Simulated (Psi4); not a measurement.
# CH3F (fluoromethane): CAM-B3LYP/def2-TZVPP

What is the energy change on altering one bond length of CH3F (fluoromethane) at CAM-B3LYP/def2-TZVPP? 

Program for the calculation: Psi4 1.11.

3 further runs of the same task are left out: 1 that didn't finish, 2 set aside as unsound or not needed.

**What was measured.**

From NIST CCCBDB, for the gas: dipole moment 1.85 D.

The results are compared with them further down.

### 1 The system as given

CH3F: 5 atoms, total charge 0, spin state singlet. SMILES: `CF`. The coordinates come from a PBE0-D4/def2-TZVP relaxation.

Bond lengths: C1–F2 1.376 Å, C1–H3 1.092 Å, C1–H4 1.092 Å, C1–H5 1.092 Å. Angles: F2–C1–H3 109.1°, F2–C1–H4 109.1°, F2–C1–H5 109.1°, H3–C1–H4 109.9°, H3–C1–H5 109.9°, H4–C1–H5 109.9°.

### 2 Energy and gradient at CAM-B3LYP/def2-TZVPP

ch3f.xyz

```xyz
5
CH3F
C     -0.050700     0.032900     0.007800
F      1.094100    -0.710500    -0.168600
H     -0.918700    -0.626900    -0.058000
H     -0.104800     0.796000    -0.772000
H     -0.019800     0.508500     0.990700
```

run.py

```python
import numpy as np
from ase.calculators.psi4 import Psi4
from ase.io import read

a = read('ch3f.xyz')
calc = Psi4(atoms=a, method='cam-b3lyp', basis='def2-TZVPP', memory='1600MB', num_threads=1, charge=0, multiplicity=1, label='ch3f')
calc.psi4.set_options({'puream': True, 'e_convergence': 1e-09, 'd_convergence': 1e-08, 'scf_type': 'pk', 'dft_radial_points': 99, 'dft_spherical_points': 590})
a.calc = calc

forces = a.get_forces()
print(f'energy: {a.get_potential_energy():.6f} eV')
print('forces / eV A^-1')
print(np.round(forces, 5))
```

Run with:

```sh
$ python run.py
```

ch3f.dat:

```text
[...]
  Running in c1 symmetry.
[...]
  Nuclear repulsion =   37.451250055602642
[...]
  Multiplicity = 1
[...]
  Nalpha       = 9
  Nbeta        = 9
[...]
    Number of basis functions: 104
[...]
   @RKS iter   1:  -139.68094940583785   -4.22850e-01   4.02557e-03 DIIS/ADIIS
[...]
   @RKS iter   9:  -139.75693312865891   -8.75389e-12   6.92889e-09 DIIS
[...]
    Orbital Energies [Eh]
    ---------------------
    Doubly Occupied:
       1A    -24.736060     2A    -10.317612     3A     -1.274095
       4A     -0.781755     5A     -0.562297     6A     -0.559030
       7A     -0.559014     8A     -0.417153     9A     -0.417140
[...]
  @RKS Final Energy:  -139.75693312865891
   => Energetics <=
    Nuclear Repulsion Energy =             37.4512500556026424
    One-Electron Energy =                -266.6550157817345621
    Two-Electron Energy =                 101.8843936202752047
    DFT Exchange-Correlation Energy =     -12.4375610228022069
    Empirical Dispersion Energy =           0.0000000000000000
    VV10 Nonlocal Energy =                  0.0000000000000000
    Total Energy =                       -139.7569331286589147
[...]
 Multipole Moments:
 ------------------------------------------------------------------------------------
     Multipole            Electronic (a.u.)      Nuclear  (a.u.)        Total (a.u.)
 ------------------------------------------------------------------------------------
 L = 1.  Multiply by 2.5417464519 to convert [e a0] to [Debye]
 Dipole X            :          2.4559144           -3.0609235           -0.6050092
 Dipole Y            :         -1.5949764            1.9878344            0.3928580
 Dipole Z            :         -0.3784067            0.4716312            0.0932245
 Magnitude           :                                                    0.7273680
[...]
  -Total Gradient:
     Atom            X                  Y                   Z
    ------   -----------------  -----------------  -----------------
       1        0.004422385856    -0.002943258154    -0.000671915068
       2       -0.002432628478     0.001579539020     0.000378422671
       3       -0.001654404443    -0.001049389014    -0.000095000439
       4       -0.000248115251     0.001470913867    -0.001377703149
       5       -0.000088156630     0.000942871112     0.001766309173
[...]
```

Standard output:

```text
Memory set to   1.490 GiB by Python driver.
  Threads set to 1 by Python driver.

  Memory set to   1.490 GiB by Python driver.
  Threads set to 1 by Python driver.
energy: -3802.979857 eV
forces / eV A^-1
[[-0.22741  0.15135  0.03455]
 [ 0.12509 -0.08122 -0.01946]
 [ 0.08507  0.05396  0.00489]
 [ 0.01276 -0.07564  0.07084]
 [ 0.00453 -0.04848 -0.09083]]
```

Wall time 43 s (1 thread of Intel Xeon Platinum 8259CL at 2.50GHz (Skylake/Cascade Lake), shared host); peak memory 0.77 GiB.

### 3 The distorted shape

job.in

```
memory 1600 mb

molecule molecule1 {
  0 1
  C
  F 1 1.376346
  H 1 1.092286 2 109.08614
  H 1 1.4201 3 109.85296 2 119.52675
  H 1 1.092356 3 109.85749 2 -119.52573
  units angstrom
  symmetry c1
}

set {
  basis def2-TZVPP
  reference rks
  puream true
  e_convergence 1e-09
  d_convergence 1e-08
  scf_type pk
  dft_radial_points 99
  dft_spherical_points 590
}

e, wfn = gradient('cam-b3lyp', return_wfn=True)
oeprop(wfn, 'LOWDIN_CHARGES', 'QUADRUPOLE', 'MULLIKEN_CHARGES')
```

Run with:

```sh
$ psi4 -i job.in -o job.out -n 1
```

job.out, cut to the lines that bear on the results:

```text
[...]
  Running in c1 symmetry.
[...]
  Nuclear repulsion =   36.431436375276498
[...]
  Multiplicity = 1
[...]
  Nalpha       = 9
  Nbeta        = 9
[...]
    Number of basis functions: 104
[...]
   @RKS iter   1:  -139.64345166971540   -4.92144e-01   3.88927e-03 DIIS/ADIIS
[...]
   @RKS iter  10:  -139.71901558258622   -3.29692e-12   3.26374e-09 DIIS
[...]
  @RKS Final Energy:  -139.71901558258622
   => Energetics <=
    Nuclear Repulsion Energy =             36.4314363752764976
    One-Electron Energy =                -264.5747012746003293
    Two-Electron Energy =                 100.7865709226565372
    DFT Exchange-Correlation Energy =     -12.3623216059189218
    Empirical Dispersion Energy =           0.0000000000000000
    VV10 Nonlocal Energy =                  0.0000000000000000
    Total Energy =                       -139.7190155825862234
[...]
  -Total Gradient:
     Atom            X                  Y                   Z
    ------   -----------------  -----------------  -----------------
       1        0.060252217997     0.034833925995     0.020371740461
       2        0.002019084685     0.001163309484     0.008179762130
       3        0.005626687499     0.004114058898    -0.000052627997
       4       -0.074309882938    -0.042904264316    -0.028433739680
       5        0.006411628602     0.002792818791    -0.000065043276
[...]
 Multipole Moments:
 ------------------------------------------------------------------------------------
     Multipole            Electronic (a.u.)      Nuclear  (a.u.)        Total (a.u.)
 ------------------------------------------------------------------------------------
 L = 1.  Multiply by 2.5417464519 to convert [e a0] to [Debye]
 Dipole X            :          0.3364878           -0.2366206            0.0998672
 Dipole Y            :          0.1943819           -0.1367164            0.0576655
 Dipole Z            :          3.1144350           -3.7746330           -0.6601979
 Magnitude           :                                                    0.6701940
 L = 2.  Multiply by 1.3450342976 to convert [e a0^2] to [Debye ang]
 Quadrupole XX       :        -16.7190779            7.6665229           -9.0525550
 Quadrupole XY       :         -1.1168319            1.1305083            0.0136764
[...]
  Mulliken Charges: (a.u.)
   Center  Symbol    Alpha    Beta     Spin     Total
[...]
```

It took 50 s on 1 thread of Intel Xeon Platinum 8259CL at 2.50GHz (Skylake/Cascade Lake), shared host; peak memory 0.75 GiB.

### 4 Results

Level: CAM-B3LYP/def2-TZVPP.

| quantity | value |
| --- | --- |
| first shape: total energy | -139.75693 Eh |
| first shape: dipole moment | 1.85 D |
| first shape: HOMO energy | -11.35 eV |
| first shape: LUMO energy | 2.41 eV |
| first shape: HOMO–LUMO gap | 13.77 eV |
| first shape: largest force on an atom | 0.275 eV/Å |
| distorted shape: total energy | -139.71902 Eh |
| distorted shape: dipole moment | 1.70 D |
| distorted shape: HOMO energy | -10.72 eV |
| distorted shape: LUMO energy | 1.62 eV |
| distorted shape: HOMO–LUMO gap | 12.34 eV |
| distorted shape: largest force on an atom | 4.648 eV/Å |
| energy change with the C1–H4 bond stretched from 1.092 to 1.420 Å | 1.032 eV |

In words: With the C1–H4 bond stretched from 1.092 to 1.420 Å the energy rises by 1.03 eV (24 kcal/mol). The first shape isn't relaxed at this level, so the change isn't measured from a minimum. The largest force (first shape) is 0.28 eV/Å: the shape isn't a stationary point for this species at this level. The measured dipole moment is 1.85 D (NIST CCCBDB); the computed value is within 0.01 D.
